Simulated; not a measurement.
# C₂H₃ClS: a spread of methods and bases, part 2 of 2

Gaussian basis; the settings change from run to run. Earlier steps stand in the parts before.

**6. CCSD(T)/ANO-RCC-VTZP**

This run has coordinates scaled by 0.92.

in.yaml reads:

```yaml
crystal:
  periodic: [false, false, false]
  atoms:
    - {symbol: C, position_ang: [-0.640954, 0.803765, 0.200267]}
    - {symbol: C, position_ang: [-0.035301, -0.201524, -0.132825]}
    - {symbol: S, position_ang: [1.088628, -0.882218, 0.800404]}
    - {symbol: Cl, position_ang: [-0.399156, -0.969117, -1.478880]}
    - {symbol: H, position_ang: [-0.374023, 1.295788, 1.023811]}
    - {symbol: H, position_ang: [-1.408369, 1.142705, -0.334915]}
    - {symbol: H, position_ang: [1.825479, -1.251959, -0.119999]}
basis:
  gaussian: {orbitals: ANO-RCC-VTZP}
hamiltonian: {xc: {name: HF}}
correlation: {method: ccsd_t}
```

Launch:

```
dft run in.yaml --threads 2 --pin off --events-out ev --progress --plain --max-ram 4352MiB
```

The log of the run:

```text
Functional definition: HF
  name "HF"
  cite "Fock, Z. Phys. 61, 126 (1930) doi:10.1007/BF01340294"
  parent pbe
  exchange = exact_x
  correlation = 0
1021 factors; integrals over basis functions are off by at most 1.1e-3 eV
mean field evaluation 1: about -25493.5269 eV, gradient 3.4e1 eV
mean field evaluation 2: about -25494.4490 eV, gradient 3.3e1 eV
mean field evaluation 4: about -25497.4300 eV, gradient 3.3e0 eV
mean field evaluation 8: about -25497.5045 eV, gradient 3.9e-1 eV
mean field evaluation 16: about -25497.5057 eV, gradient 3.0e-6 eV
mean field -25497.50565680 eV, -937.0160500573 hartree, gradient 3.0e-6 eV, S^2 0.000000; 0 other end points of the search recorded, 0 dependent functions left out
12 core orbitals not correlated: weight in the atoms' cores, before any rotation towards them, 1.000 or more for the frozen orbitals, at most 0.000 for the correlated occupied ones
reference -25497.50565680 eV, -937.0160500573 hartree; 12, 12 occupied and 146, 146 virtual orbitals, 1021 factors
second order -18.72081782 eV of doubles, -0.00000000 eV of singles
cycle   1  -19.30748626 eV  change   -5.9e-1 eV  update   9.0e-2
cycle   2  -19.77829454 eV  change   -4.7e-1 eV  update   2.6e-2
cycle   3  -19.85512958 eV  change   -7.7e-2 eV  update   1.2e-2
cycle   4  -19.84809023 eV  change    7.0e-3 eV  update   2.9e-3
cycle   5  -19.84787757 eV  change    2.1e-4 eV  update   1.3e-3
cycle   6  -19.84778050 eV  change    9.7e-5 eV  update   3.6e-4
cycle   7  -19.84769778 eV  change    8.3e-5 eV  update   1.8e-4
cycle   8  -19.84771201 eV  change   -1.4e-5 eV  update   6.6e-5
cycle   9  -19.84771131 eV  change    7.0e-7 eV  update   2.1e-5
perturbative correction -0.91894394 eV, -0.0337705669 hartree
Total energy: -25518.27231205 eV, -937.7792105616 hartree
Relativity: scalar
```

Wall time 28 s (2 threads of Arm Neoverse V2, shared host); peak memory 1.4 GiB.

T1 0.010.

**7. RPBE/STO-3G**

Set apart from the defaults: D3(BJ) with three-body dispersion, the search for lower states set to full.

in.yaml reads:

```yaml
crystal:
  periodic: [false, false, false]
  atoms:
    - {symbol: C, position_ang: [-0.696689, 0.873658, 0.217682]}
    - {symbol: C, position_ang: [-0.038370, -0.219048, -0.144375]}
    - {symbol: S, position_ang: [1.183291, -0.958933, 0.870005]}
    - {symbol: Cl, position_ang: [-0.433865, -1.053388, -1.607478]}
    - {symbol: H, position_ang: [-0.406547, 1.408465, 1.112838]}
    - {symbol: H, position_ang: [-1.530836, 1.242071, -0.364038]}
    - {symbol: H, position_ang: [1.984216, -1.360825, -0.130433]}
basis:
  gaussian: {orbitals: STO-3G}
hamiltonian: {xc: {name: RPBE}, dispersion: d3bjatm}
scf: {lower_state_search: full}
output: {forces: true}
```

The command is unchanged.

The log of the run:

```text
Functional definition: RPBE
  name "RPBE"
  cite "Hammer, Hansen & Nørskov, Phys. Rev. B 59, 7413 (1999) doi:10.1103/PhysRevB.59.7413"
  cite "Perdew, Burke & Ernzerhof, Phys. Rev. Lett. 77, 3865 (1996) doi:10.1103/PhysRevLett.77.3865"
  parameter kappa = 0.804
  parameter beta = 0.06672455060314922
  exchange = rpbe_x(kappa = kappa, mu = beta*pi^2/3)
  correlation = pbe_c(beta = beta)
374 factors; integrals over basis functions are off by at most 3.0e-5 eV
mean field evaluation 1: about -25195.0115 eV, gradient 1.9e1 eV
mean field evaluation 2: about -25194.9476 eV, gradient 1.9e1 eV
mean field evaluation 4: about -25195.9977 eV, gradient 3.8e0 eV
mean field evaluation 8: about -25196.0521 eV, gradient 8.6e-2 eV
mean field -25196.05213390 eV, -925.9378374234 hartree, gradient 1.7e-5 eV, S^2 0.000000; 0 other end points of the search recorded, 0 dependent functions left out
the calculation of the forces begins
reference -25196.05215299 eV, -925.9378381249 hartree; 24, 24 occupied and 7, 7 virtual orbitals, 374 factors
Total energy: -25197.07237409 eV, -925.9753305588 hartree
Atom 0 at    -0.696689     0.873658     0.217682 Å, force    -0.626148     0.891288     0.176436 eV/Å
Atom 1 at    -0.038370    -0.219048    -0.144375 Å, force     1.268097    -0.057841     1.351044 eV/Å
Atom 2 at     1.183291    -0.958933     0.870005 Å, force     0.123945    -0.005782     1.548780 eV/Å
Atom 3 at    -0.433865    -1.053388    -1.607478 Å, force    -0.716401    -1.308020    -2.497571 eV/Å
Atom 4 at    -0.406547     1.408465     1.112838 Å, force     0.129333     0.443220     0.664390 eV/Å
Atom 5 at    -1.530836     1.242071    -0.364038 Å, force    -0.647680     0.365508    -0.356674 eV/Å
Atom 6 at     1.984216    -1.360825    -0.130433 Å, force     0.468853    -0.328372    -0.886405 eV/Å
Dipole moment:     0.209538     0.059919     0.174424 e Å
```

Wall time 0.5 s (2 threads of Arm Neoverse V2, shared host).

Largest force 2.909 eV/Å, dipole 1.34 D.

**8. PBEsol/cc-pVTZ-DK**

Options: D3(BJ) dispersion.

in.yaml, as its differences from that of step 7:

```diff
@@ -11,5 +11,3 @@
 basis:
-  gaussian: {orbitals: STO-3G}
-hamiltonian: {xc: {name: RPBE}, dispersion: d3bjatm}
-scf: {lower_state_search: full}
-output: {forces: true}
+  gaussian: {orbitals: cc-pVTZ-DK}
+hamiltonian: {xc: {name: PBEsol}, dispersion: d3bj}
```

The command is unchanged.

The log of the run:

```text
Functional definition: PBEsol
  name "PBEsol"
  cite "Perdew et al., Phys. Rev. Lett. 100, 136406 (2008) doi:10.1103/PhysRevLett.100.136406"
  cite "Perdew, Burke & Ernzerhof, Phys. Rev. Lett. 77, 3865 (1996) doi:10.1103/PhysRevLett.77.3865"
  parent pbesol
  exchange = pbesol_x
  correlation = pbesol_c
1058 factors; their error is unknown
mean field evaluation 1: about -25482.4831 eV, gradient 6.7e1 eV
mean field evaluation 2: about -25442.0613 eV, gradient 1.3e2 eV
mean field evaluation 4: about -25492.3801 eV, gradient 1.9e1 eV
mean field evaluation 8: about -25493.2521 eV, gradient 7.8e-2 eV
mean field evaluation 16: about -25493.2212 eV, gradient 5.8e-5 eV
mean field -25493.22124291 eV, -936.8586007510 hartree, gradient 5.8e-5 eV, S^2 0.000000; 0 other end points of the search recorded, 0 dependent functions left out
reference -25493.22127549 eV, -936.8586019483 hartree; 24, 24 occupied and 146, 146 virtual orbitals, 1058 factors
Total energy: -25493.29051505 eV, -936.8611464550 hartree
Relativity: scalar
```

Wall time 1.5 s (2 threads of Arm Neoverse V2, shared host).

**9. wB97/def2-mTZVP**

This run has charge +1, multiplicity 2, a grid of angular degree 11, high accuracy.

in.yaml, as its differences from that of step 8:

```diff
@@ -11,3 +11,6 @@
 basis:
-  gaussian: {orbitals: cc-pVTZ-DK}
-hamiltonian: {xc: {name: PBEsol}, dispersion: d3bj}
+  gaussian: {orbitals: def2-mTZVP, final_grid: {core_spheres: 5, valence_spheres: 4, degree: 11}}
+total_charge: 1
+magnetization: {spin_polarized: true, initial_magnetization: 1}
+hamiltonian: {xc: {name: wB97}}
+accuracy: high
```

Same command.

The log of the run:

```text
Functional definition: wB97
  name "wB97"
  cite "Chai & Head-Gordon, J. Chem. Phys. 128, 084106 (2008) doi:10.1063/1.2834918"
  cite "Becke, J. Chem. Phys. 107, 8554 (1997) doi:10.1063/1.475007"
  parameter omega = 0.4/bohr
  parameter cx1 = 1.13116
  parameter cx2 = -2.74915
  parameter cx3 = 12.0900
  parameter cx4 = -5.71642
  parameter css1 = -2.55352
  parameter css2 = 11.8926
  parameter css3 = -26.9452
  parameter css4 = 17.0927
  parameter cos1 = 3.99051
  parameter cos2 = -17.0066
  parameter cos3 = 1.07292
  parameter cos4 = 8.88211
  # The coefficients of nought are those of the uniform gas.
  exchange = spin_sum(e_x_unif_sr(omega)*poly(b97_u_x, 1, cx1, cx2, cx3, cx4)) + exact_x_lr(omega)
  correlation = spin_sum(e_c_pw_same_spin*poly(b97_u_same, 1, css1, css2, css3, css4))
      + integral(e_c_pw_opposite_spin*poly(b97_u_opposite, 1, cos1, cos2, cos3, cos4))
1829 factors; integrals over basis functions are off by at most 4.0e-9 eV
502 factors; integrals over basis functions are off by at most 2.1e-9 eV
mean field evaluation 1: about -25466.5417 eV, gradient 2.9e1 eV
mean field evaluation 2: about -25467.9204 eV, gradient 2.5e1 eV
mean field evaluation 4: about -25470.9219 eV, gradient 1.6e0 eV
mean field evaluation 8: about -25471.0050 eV, gradient 5.6e-1 eV
mean field evaluation 16: about -25471.0153 eV, gradient 1.1e-2 eV
mean field evaluation 32: about -25471.0153 eV, gradient 7.8e-7 eV
mean field -25471.01532934 eV, -936.0425484788 hartree, gradient 8.1e-8 eV, S^2 0.780481; 2 other end points of the search recorded, 0 dependent functions left out
reference -25471.01532885 eV, -936.0425484609 hartree; 24, 23 occupied and 67, 68 virtual orbitals, 1829 factors
Total energy: -25471.01532885 eV, -936.0425484609 hartree
```

Wall time 3.4 s (2 threads of Arm Neoverse V2, shared host); peak memory 0.27 GiB.

⟨S²⟩ 0.780.

**10. LC-wPBE/aug-cc-pVTZ**

Options: multiplicity 3, a point charge of -1.00 e beside it.

in.yaml, as its differences from that of step 9:

```diff
@@ -11,6 +11,4 @@
 basis:
-  gaussian: {orbitals: def2-mTZVP, final_grid: {core_spheres: 5, valence_spheres: 4, degree: 11}}
-total_charge: 1
-magnetization: {spin_polarized: true, initial_magnetization: 1}
-hamiltonian: {xc: {name: wB97}}
-accuracy: high
+  gaussian: {orbitals: aug-cc-pVTZ, point_charges: [{charge: -1.00, position_ang: [5.011, -0.354, 0.614]}]}
+magnetization: {spin_polarized: true, initial_magnetization: 2}
+hamiltonian: {xc: {name: LC-wPBE}}
```

Same command.

The log of the run:

```text
Functional definition: LC-wPBE
  name "LC-wPBE"
  cite "Vydrov & Scuseria, J. Chem. Phys. 125, 234109 (2006) doi:10.1063/1.2409292"
  cite "Heyd & Scuseria, J. Chem. Phys. 120, 7274 (2004) doi:10.1063/1.1668634"
  cite "Ernzerhof & Perdew, J. Chem. Phys. 109, 3313 (1998) doi:10.1063/1.476928"
  cite "Perdew, Burke & Ernzerhof, Phys. Rev. Lett. 77, 3865 (1996) doi:10.1103/PhysRevLett.77.3865"
  parent pbe
  parameter omega = 0.4/bohr
  exchange = pbe_x_sr(omega) + exact_x_lr(omega)
  correlation = pbe_c
1267 factors; their error is unknown
574 factors; integrals over basis functions are off by at most 3.7e-5 eV
mean field evaluation 1: about -25462.4256 eV, gradient 3.8e1 eV
mean field evaluation 2: about -25460.2782 eV, gradient 4.4e1 eV
mean field evaluation 4: about -25470.1471 eV, gradient 3.2e0 eV
mean field evaluation 8: about -25470.4221 eV, gradient 4.8e-1 eV
mean field evaluation 16: about -25470.3997 eV, gradient 9.3e-3 eV
mean field -25470.39968723 eV, -936.0199240489 hartree, gradient 1.6e-5 eV, S^2 2.013313; 0 other end points of the search recorded, 0 dependent functions left out
reference -25470.39968725 eV, -936.0199240493 hartree; 25, 23 occupied and 236, 238 virtual orbitals, 1267 factors
Total energy: -25470.39968725 eV, -936.0199240493 hartree
```

Run time: 9.5 s. Hardware: 2 threads of Arm Neoverse V2, shared host; peak memory 0.72 GiB.

⟨S²⟩ 2.013.

**11. The runs in one table**

```tsv
level	charge	multiplicity	geometry	functions	energy (eV)	time
SPW92/def2-TZVPP	0	1	shaken	188	-25382.647	6.5 s
PBE0-DH/aug-cc-pVTZ	0	1	shaken	261	-25470.244	42 s
B97M-V/def2-TZVP	0	1	shaken	154	-25475.362	12 s
rPW86-PBE/cc-pVDZ	0	1	relaxed	79	-25505.086	2.4 s
CCSD(T)/ANO-RCC-VTZP	0	1	scaled	170	-25518.272	28 s
RPBE/STO-3G	0	1	relaxed	31	-25197.072	0.5 s
PBEsol/cc-pVTZ-DK	0	1	relaxed	170	-25493.291	1.5 s
wB97/def2-mTZVP	1	2	relaxed	91	-25471.015	3.4 s
LC-wPBE/aug-cc-pVTZ	0	3	relaxed, point charge	261	-25470.400	9.5 s
```

**12. What came out**

What follows sums up all 2 parts.

| quantity | value |
| --- | --- |
| runs | 9 |
| quickest | RPBE/STO-3G, 0.5 s |
| slowest | PBE0-DH/aug-cc-pVTZ, 42 s |
| spread of total energies, same state and geometry | 308.0 eV |

What this shows: Run time spans a factor of 83, from RPBE/STO-3G to PBE0-DH/aug-cc-pVTZ. The jobs differ in tasks and options as well as level. Total energies at one charge and spin differ by 308 eV between levels, so only differences within one level mean anything. Some of these runs are scalar-relativistic and others not, which shifts the totals of all-electron atoms past neon by eV; core potentials, where a basis has them, take the core out of the total altogether. At the PBE0-D4/def2-TZVP geometry and in the same state, runs without warnings or point charges leave forces up to 2.91 eV/Å (RPBE/STO-3G), against 6.0 eV/Å where the atoms were moved.
